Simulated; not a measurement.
Results of rVV10 (PAW) for rock-salt NaBr.

Numerical settings: plane-wave cutoff 520 eV, 10×10×10 k mesh, Fermi–Dirac smearing 0.01 eV, scalar-relativistic PAW data made under PBE.

The direct gap at Γ against volume; x = 100 ln(V/26.271 Å³). One gap is withheld.

| V (Å³/atom) | x | gap (eV) |
|---|---|---|
| 24.695 | -6.19 | 4.088 |
| 25.221 | -4.08 | 4.015 |
| 25.746 | -2.02 | 3.946 |
| 26.271 | 0.00 | 3.880 |
| 26.797 | 1.98 | 3.818 |
| 27.322 | 3.92 | 3.760 |
| 27.848 | 5.83 | ? |

Fit a straight line to the rows shown, give the volume deformation potential and predict the withheld gap.

Means of the 6 rows: x̄ = -1.065, ȳ = 3.9178 eV. Σ(x − x̄)(y − ȳ) = -2.3230 and Σ(x − x̄)² = 71.524, so the slope is -0.0325 eV per unit of x, and dE_g/d ln V = -3.2 eV. At x = 5.83: 3.9178 + (-0.0325) × (5.83 − (-1.065)) = 3.694 eV. The run gives 3.704 eV, 0.010 eV above the line, as the curve bends the same way over all rows.

Measured, for comparison: band gap 7.1 eV (temperature not stated, no zero-point or thermal correction; as tabulated in Aguado et al. (1998), arXiv:cond-mat/9809176).

Spin–orbit coupling is not included.

The program is a code for electronic structure.
